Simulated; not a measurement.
# AlPN (quartet): correlated methods under varied settings at a displaced geometry (v1), part 2 of 2

Gaussian basis; the settings change from run to run.

## Step 7: CCSD on ROHF/cc-pVDZ

in.yaml

```yaml
crystal:
  periodic: [false, false, false]
  atoms:
    - {symbol: Al, position_ang: [-0.008815, 0.251994, 1.269590]}
    - {symbol: P, position_ang: [-0.009648, 0.219561, -1.101295]}
    - {symbol: N, position_ang: [0.038316, -0.970950, -0.010297]}
basis:
  gaussian: {orbitals: cc-pVDZ}
magnetization: {spin_polarized: false, initial_magnetization: 3}
correlation: {method: ccsd, electrons: outside_noble_gas, diis_vectors: 12}
scf: {lower_state_search: off}
```

Launch:

```
$ dft run in.yaml --threads 1 --pin off --events-out ev --progress --plain --max-ram 2393MiB
```

The log of the run:

```text
Functional definition: HF
  name "HF"
  cite "Fock, Z. Phys. 61, 126 (1930) doi:10.1007/BF01340294"
  parent pbe
  exchange = exact_x
  correlation = 0
these checks for a lower state are left out or cut short: stability, starts, cluster_reference, orbital_swaps, neighbouring_geometries, increment
510 factors; integrals over basis functions are off by at most 1.0e-3 eV
mean field evaluation 1: about -17330.3914 eV, gradient 3.1e1 eV
mean field evaluation 2: about -17330.3996 eV, gradient 3.1e1 eV
mean field evaluation 4: about -17333.6005 eV, gradient 4.4e0 eV
mean field evaluation 8: about -17333.7683 eV, gradient 3.0e-1 eV
mean field -17333.77301914 eV, -637.0044092000 hartree, gradient 1.3e-6 eV, S^2 3.750000; 0 other end points of the search recorded, 0 dependent functions left out
11 core orbitals not correlated: weight in the atoms' cores, before any rotation towards them, 1.000 or more for the frozen orbitals, at most 0.000 for the correlated occupied ones
reference -17333.77301914 eV, -637.0044092000 hartree; 8, 5 occupied and 31, 34 virtual orbitals, 510 factors
second order -8.26039690 eV of doubles, -0.18223148 eV of singles
cycle   1  -8.24433248 eV  change    2.0e-1 eV  update   1.2e-1
cycle   2  -8.61005875 eV  change   -3.7e-1 eV  update   4.4e-2
cycle   3  -8.72702581 eV  change   -1.2e-1 eV  update   3.0e-2
cycle   4  -8.72762438 eV  change   -6.0e-4 eV  update   1.2e-2
cycle   5  -8.72964310 eV  change   -2.0e-3 eV  update   8.2e-3
cycle   6  -8.73006853 eV  change   -4.3e-4 eV  update   4.8e-3
cycle   7  -8.73044541 eV  change   -3.8e-4 eV  update   3.4e-3
cycle   8  -8.73227870 eV  change   -1.8e-3 eV  update   2.2e-3
cycle   9  -8.73170091 eV  change    5.8e-4 eV  update   1.2e-3
cycle  10  -8.73163044 eV  change    7.0e-5 eV  update   8.0e-4
cycle  11  -8.73183985 eV  change   -2.1e-4 eV  update   5.3e-4
cycle  12  -8.73180454 eV  change    3.5e-5 eV  update   3.1e-4
cycle  13  -8.73168873 eV  change    1.2e-4 eV  update   1.5e-4
cycle  14  -8.73173605 eV  change   -4.7e-5 eV  update   5.9e-5
cycle  15  -8.73174408 eV  change   -8.0e-6 eV  update   2.8e-5
cycle  16  -8.73173985 eV  change    4.2e-6 eV  update   1.1e-5
Total energy: -17342.50475898 eV, -637.3252947207 hartree
Checks for a lower state left out: stability, starts, cluster_reference, orbital_swaps, neighbouring_geometries, increment
```

Wall time 1.1 s (1 thread of Arm Neoverse V1, shared host).

From the report: correlation -8.7317 eV; T1 0.038; largest double amplitude 0.06.

## Step 8: CASSCF(3,6)/cc-pVDZ

in.yaml: that of step 7 with these lines changed.

```diff
@@ -9,3 +9,4 @@
 magnetization: {spin_polarized: false, initial_magnetization: 3}
-correlation: {method: ccsd, electrons: outside_noble_gas, diis_vectors: 12}
-scf: {lower_state_search: off}
+hamiltonian: {pseudopotentials: {relativity: scalar}}
+correlation: {active_space: {window: {electrons: 3, orbitals: 6}}}
+output: {forces: true}
```

Launched as before.

The log of the run:

```text
Functional definition: HF
  name "HF"
  cite "Fock, Z. Phys. 61, 126 (1930) doi:10.1007/BF01340294"
  parent pbe
  exchange = exact_x
  correlation = 0
510 factors; integrals over basis functions are off by at most 1.0e-3 eV
mean field evaluation 1: about -17361.7310 eV, gradient 3.1e1 eV
mean field evaluation 2: about -17361.7392 eV, gradient 3.1e1 eV
mean field evaluation 4: about -17364.9328 eV, gradient 4.4e0 eV
mean field evaluation 8: about -17365.0989 eV, gradient 3.0e-1 eV
mean field evaluation 16: about -17363.8974 eV, gradient 2.6e0 eV
mean field evaluation 32: about -17365.1049 eV, gradient 2.5e-2 eV
mean field evaluation 64: about -17364.0444 eV, gradient 3.5e-6 eV
mean field evaluation 96: about -17365.0791 eV, gradient 6.0e-1 eV
mean field -17365.10368476 eV, -638.1557899247 hartree, gradient 1.3e-6 eV, S^2 3.750000; 9 other end points of the search recorded, 0 dependent functions left out
reference -17365.10368476 eV, -638.1557899247 hartree; 19, 16 occupied and 31, 34 virtual orbitals, 510 factors
state -17365.20178146 eV, -638.1593949123 hartree
the calculation of the forces begins
Total energy: -17365.20178146 eV, -638.1593949123 hartree
Relativity: scalar
Atom 0 at    -0.008815     0.251994     1.269590 Å, force     0.003705    -0.086672     0.319013 eV/Å
Atom 1 at    -0.009648     0.219561    -1.101295 Å, force    -0.050599     1.246599    -1.563280 eV/Å
Atom 2 at     0.038316    -0.970950    -0.010297 Å, force     0.046893    -1.159927     1.244267 eV/Å
Dipole moment:    -0.017503     0.461145     0.784207 e Å
```

It took 8 s on 1 thread of Arm Neoverse V1, shared host.

From the report: 20 determinants; active occupations 1.00, 1.00, 0.99, 0.01, 0.00, 0.00.

## Step 9: BCCD/cc-pVDZ

in.yaml: that of step 8 with these lines changed.

```diff
@@ -9,4 +9,4 @@
 magnetization: {spin_polarized: false, initial_magnetization: 3}
-hamiltonian: {pseudopotentials: {relativity: scalar}}
-correlation: {active_space: {window: {electrons: 3, orbitals: 6}}}
-output: {forces: true}
+hamiltonian: {xc: {name: r2SCAN}}
+correlation: {method: bccd, electrons: valence}
+scf: {lower_state_search: light}
```

Same command.

The log of the run:

```text
Functional definition: r2SCAN
  name "r2SCAN"
  cite "Furness, Kaplan, Ning, Perdew & Sun, J. Phys. Chem. Lett. 11, 8208 (2020) doi:10.1021/acs.jpclett.0c02405"
  cite "Furness, Kaplan, Ning, Perdew & Sun, J. Phys. Chem. Lett. 11, 9248 (2020) doi:10.1021/acs.jpclett.0c03077"
  parent r2scan
  parameter k0 = 0.174
  parameter k1 = 0.065
  parameter a1 = 4.9479
  exchange = r2scan_x(k0 = k0, k1 = k1, a1 = a1)
  correlation = r2scan_c
510 factors; integrals over basis functions are off by at most 1.0e-3 eV
mean field evaluation 1: about -17358.7359 eV, gradient 6.4e1 eV
mean field evaluation 2: about -17358.7367 eV, gradient 6.4e1 eV
mean field evaluation 4: about -17367.0015 eV, gradient 2.6e1 eV
mean field evaluation 8: about -17370.1876 eV, gradient 1.1e0 eV
mean field evaluation 16: about -17370.1995 eV, gradient 1.3e-3 eV
mean field evaluation 32: about -17370.1984 eV, gradient 8.6e-2 eV
mean field evaluation 64: about -17370.1334 eV, gradient 2.6e0 eV
mean field evaluation 96: about -17341.0778 eV, gradient 2.3e1 eV
mean field -17370.19945539 eV, -638.3430560416 hartree, gradient 3.2e-6 eV, S^2 3.750000; 6 other end points of the search recorded, 0 dependent functions left out
mean field evaluation 128: about -17333.4055 eV, gradient 2.3e-2 eV
11 core orbitals not correlated: weight in the atoms' cores, before any rotation towards them, 1.000 or more for the frozen orbitals, at most 0.000 for the correlated occupied ones
reference -17333.30993026 eV, -636.9873909974 hartree; 8, 5 occupied and 31, 34 virtual orbitals, 510 factors
second order -8.91178797 eV of doubles, -0.41972095 eV of singles
cycle   1  -8.57685532 eV  change    7.5e-1 eV  update   1.4e-1
cycle   2  -8.95941999 eV  change   -3.8e-1 eV  update   7.3e-2
cycle   3  -9.06337406 eV  change   -1.0e-1 eV  update   2.3e-2
cycle   4  -9.08616517 eV  change   -2.3e-2 eV  update   9.8e-3
cycle   5  -9.08774738 eV  change   -1.6e-3 eV  update   5.7e-3
cycle   6  -9.08943418 eV  change   -1.7e-3 eV  update   4.1e-3
cycle   7  -9.09021855 eV  change   -7.8e-4 eV  update   3.3e-3
cycle   8  -9.09210513 eV  change   -1.9e-3 eV  update   2.4e-3
cycle   9  -9.09355448 eV  change   -1.4e-3 eV  update   1.6e-3
cycle  10  -9.09356320 eV  change   -8.7e-6 eV  update   9.6e-4
cycle  11  -9.09374672 eV  change   -1.8e-4 eV  update   5.4e-4
cycle  12  -9.09399980 eV  change   -2.5e-4 eV  update   3.0e-4
cycle  13  -9.09389995 eV  change    1.0e-4 eV  update   1.3e-4
cycle  14  -9.09404530 eV  change   -1.5e-4 eV  update   5.7e-5
cycle  15  -9.09396374 eV  change    8.2e-5 eV  update   2.8e-5
cycle  16  -9.09398163 eV  change   -1.8e-5 eV  update   1.5e-5
cycle  17  -9.09398105 eV  change    5.8e-7 eV  update   7.6e-6
Total energy: -17342.40391131 eV, -637.3215886370 hartree
```

It took 18 s on 1 thread of Arm Neoverse V1, shared host.

From the report: correlation -9.0940 eV; largest double amplitude 0.06.

## Step 10: CASSCF(3,4)/STO-3G

in.yaml

```yaml
crystal:
  periodic: [false, false, false]
  atoms:
    - {symbol: Al, position_ang: [-0.008815, 0.251994, 1.269590]}
    - {symbol: P, position_ang: [-0.009648, 0.219561, -1.101295]}
    - {symbol: N, position_ang: [0.038316, -0.970950, -0.010297]}
basis:
  gaussian: {orbitals: STO-3G}
magnetization: {spin_polarized: false, initial_magnetization: 3}
correlation: {active_space: {window: {electrons: 3, orbitals: 4}}}
```

The command is unchanged.

The log of the run:

```text
Functional definition: HF
  name "HF"
  cite "Fock, Z. Phys. 61, 126 (1930) doi:10.1007/BF01340294"
  parent pbe
  exchange = exact_x
  correlation = 0
259 factors; integrals over basis functions are off by at most 4.6e-5 eV
mean field evaluation 1: about -17126.6694 eV, gradient 2.3e1 eV
mean field evaluation 2: about -17126.7166 eV, gradient 2.3e1 eV
mean field evaluation 4: about -17129.8994 eV, gradient 1.6e0 eV
mean field evaluation 8: about -17130.0879 eV, gradient 3.8e-1 eV
mean field evaluation 16: about -17130.1070 eV, gradient 2.8e-6 eV
mean field evaluation 32: about -17130.1060 eV, gradient 1.5e-1 eV
mean field evaluation 64: about -17129.8718 eV, gradient 3.2e-6 eV
mean field -17130.10698314 eV, -629.5198204269 hartree, gradient 2.8e-6 eV, S^2 3.750000; 10 other end points of the search recorded, 0 dependent functions left out
reference -17130.10698314 eV, -629.5198204269 hartree; 19, 16 occupied and 4, 7 virtual orbitals, 259 factors
state -17130.10698314 eV, -629.5198204269 hartree
Total energy: -17130.10698314 eV, -629.5198204269 hartree
```

It took 0.72 s on 1 thread of Arm Neoverse V1, shared host.

From the report: 4 determinants; active occupations 1.00, 1.00, 1.00, 0.00. With so small a space the active step adds no correlation: the energy is the mean field's.

## Step 11: The runs in one table

Where basis and cores are those of an earlier RCCSDT(Q)/cc-pVDZ run (-17343.0306 eV), and the state is the same kind, the miss against it is given.

```
                                             level         correlated  functions  energy (eV)  from RCCSDT(Q) (meV)    time
                      CISD/STO-3G (relativity set)  outside noble gas         23  -17160.3405                        0.84 s
NEVPT2(7,7)/cc-pVDZ (excited root 3 of an average)            valence         50  -17340.1694                         5.5 s
                               NEVPT2(5,5)/cc-pVDZ  outside noble gas         50  -17342.1138                 916.9   5.5 s
                            CCSD on ROHF/6-31++G**            valence         65  -17341.8141                          17 s
                                        HF/cc-pVDZ                            50  -17334.1920                8838.6   1.7 s
                              CCSD on ROHF/cc-pVDZ  outside noble gas         50  -17342.5048                 525.9   1.1 s
              CASSCF(3,6)/cc-pVDZ (relativity set)                            50  -17365.2018                           8 s
                 BCCD/cc-pVDZ (on r2SCAN orbitals)            valence         50  -17342.4039                 626.7    18 s
                                CASSCF(3,4)/STO-3G                            23  -17130.1070                        0.72 s
```

## Step 12: Results

This closing draws on all 2 parts.

| quantity | value |
| --- | --- |
| runs | 9 |
| quickest | CASSCF(3,4)/STO-3G, 0.72 s |
| slowest | BCCD/cc-pVDZ (on r2SCAN orbitals), 18 s |

What this shows: Total energies in different bases, with other cores or another treatment of relativity can't be set against each other. BCCD/cc-pVDZ (on r2SCAN orbitals) took 24 times as long as CASSCF(3,4)/STO-3G; the jobs differ in more than the method. Among the correlated runs with a miss given, it spans +526 to +917 meV. Hartree-Fock, CASSCF and CASCI lack dynamic correlation by design. Cores frozen from Kohn-Sham orbitals shift the total energy.
